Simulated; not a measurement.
**Data sheet: Ba (DFT)**

Ba (bcc (W type), Im-3m), a = b = c = 5.071 Å, α = β = γ = 90.00°; the cell used has 1 atom.

Space group Im-3m (No. 229), bcc (W type); conventional cell a = b = c = 5.071 Å, α = β = γ = 90.00°.

Method: plane-wave PAW r²SCAN. Geometry: relaxed at this level of theory. Other levels are named where they apply.

Cell and energy:

* **Volume per atom**: 65.20 Å³
* **Density**: 3.50 g/cm³

Electronic structure:

Electronic character: metallic (no gap)
Density of states at the Fermi level: 1.1 states/eV per atom (mean over ±0.08 eV)
Gap with spin–orbit coupling: none (metallic)

Mechanics:

- Elastic constants (relaxed ions, GPa): C11 = 12.4, C12 = 6.3, C44 = 9.0
- Mechanical stability: stable (all eigenvalues of C positive)
- Hill bulk and shear moduli: 8.3 and 5.8 GPa
- Young's modulus: 14.2 GPa
- Poisson's ratio: 0.22
- Debye temperature from the elastic constants: 106 K

Phonons:

Dynamical stability on the path: stable (no imaginary branch)
Zero-point energy: 9.2 meV/atom
Vibrational entropy at 300 K: 62.4 J/(K·mol of atoms)

Measured values beside these (the calculation is for a static lattice, so differences also hold thermal and zero-point effects unless the basis says static lattice):

| quantity | measured | r²SCAN | basis and source |
|---|---|---|---|
| a (Å) | 4.995 | 5.071 | static lattice; 0 K; as given in Gábor I. Csonka, John P. Perdew, Adrienn Ruzsinszky et al., Physical Review B (2009), arXiv:0903.4037 |

The cell was relaxed with r²SCAN under the symmetry of its start. As this level gives no gap, shear constants depend on the k-mesh and smearing (Fermi–Dirac, 0.1 eV here). As this level gives no gap, phonon frequencies hold no LO–TO term and depend on the k-mesh and smearing (Fermi–Dirac, 0.1 eV here). Scalar-relativistic: spin–orbit coupling is off unless named, which matters more the heavier the elements.

Potentials: the later of the program's two PAW sets.
